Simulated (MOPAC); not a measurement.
**C2H6O3S (dimethyl sulfite) at MNDOD**

Aim: a structure relaxation of C2H6O3S (dimethyl sulfite). 

The results are computed with MOPAC 23.2.5.

6 further runs of the same task are left out: 6 set aside as unsound or not needed.

**1. The system as given**

The species is C2H6O3S (12 atoms), meant as a singlet with charge 0. As SMILES, `COS(=O)OC`. All atoms were displaced at random from a relaxed shape. The run starts from this shape.

Bond lengths: C1–O2 1.405 Å, O2–S3 1.635 Å, S3–O4 1.450 Å, S3–O5 1.594 Å, O5–C6 1.445 Å, C1–H7 1.091 Å, C1–H8 1.074 Å, C1–H9 1.110 Å, C6–H10 1.074 Å, C6–H11 1.096 Å, C6–H12 1.081 Å. Some angles: C1–O2–S3 114.6°, O2–S3–O4 103.1°, O2–S3–O5 99.5°, O4–S3–O5 108.8°, S3–O5–C6 118.1°, O2–C1–H7 106.4°, O2–C1–H8 111.5°, O2–C1–H9 111.8°, O5–C6–H10 111.4°, O5–C6–H11 108.5°.

**2. A geometry optimisation at MNDOD**

run.mop reads:

```
mndod bonds disp gnorm=0.01 ef cycles=300 mullik singlet aux(precision=6) t=10m threads=1
C2H6O3S charge 0
COS(=O)OC
C     -1.131421 1    -1.445215 1     0.686865 1
O     -0.347385 1    -1.167437 1    -0.445387 1
S      1.193308 1    -0.732369 1    -0.115740 1
O      1.780126 1    -0.577585 1    -1.432451 1
O      0.932330 1     0.713473 1     0.502429 1
C      0.495493 1     1.764643 1    -0.387581 1
H     -1.994448 1    -2.010754 1     0.332783 1
H     -1.470750 1    -0.543307 1     1.162033 1
H     -0.592700 1    -2.087004 1     1.414518 1
H      1.173287 1     1.887614 1    -1.211497 1
H     -0.510183 1     1.519353 1    -0.748186 1
H      0.436734 1     2.662422 1     0.212512 1
```

The run is started by

```console
mopac run.mop
```

Q: Predict the results. Wanted: total energy at the end; dipole moment; HOMO energy; LUMO energy; HOMO–LUMO gap; heat of formation.

Answer, from the run:

At MNDOD:

```
               quantity            value
total energy at the end     -54.96233 Eh
          dipole moment           3.66 D
            HOMO energy         -9.65 eV
            LUMO energy          1.22 eV
          HOMO–LUMO gap         10.87 eV
      heat of formation  -112.4 kcal/mol
```

What this shows: At the final geometry: Bond lengths: C1–O2 1.395 Å, O2–S3 1.671 Å, S3–O4 1.494 Å, S3–O5 1.656 Å, O5–C6 1.401 Å, C1–H7 1.116 Å, C1–H8 1.118 Å, C1–H9 1.118 Å, C6–H10 1.116 Å, C6–H11 1.117 Å, C6–H12 1.116 Å. Some angles: C1–O2–S3 132.7°, O2–S3–O4 104.8°, O2–S3–O5 100.3°, O4–S3–O5 109.5°, S3–O5–C6 136.3°, O2–C1–H7 107.9°, O2–C1–H8 111.8°, O2–C1–H9 111.9°, O5–C6–H10 111.5°, O5–C6–H11 112.0°. The optimisation took 78 steps and changed the energy by -1.067 eV. The measured heat of formation at 298 K is -115.5 kcal/mol (CRC Handbook of Chemistry and Physics); the method is off by +3.1 kcal/mol.

**Sources of the measured values.**

From CRC Handbook of Chemistry and Physics, for the gas at 298.15 K: heat of formation -115.5 kcal/mol.

A run of the MOPAC calculation behind this (12 atoms in its input) needed 0.48 s (wall time) on one thread of Arm Neoverse N1. The host was shared with other jobs, which can slow a run.
